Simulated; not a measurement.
Q: HgS (zinc blende, space group No. 216) is relaxed with PBE (plane waves, PAW). What lattice parameters of the conventional cell result?

A: a = 5.991 Å.

Q: Is it a metal or does it have a gap at this level?

A: No gap at this level.

Measured, for comparison: a (Å) 5.841 [room temperature; 295 K; as given in arXiv:0908.2634] against 5.991. The calculation is for a static lattice.

Space group F-43m (zinc blende). The PBE relaxation kept the symmetry of its start. Scalar-relativistic: spin–orbit coupling is off unless named, which matters more the heavier the elements.

Potentials: the later of the program's two PAW sets.
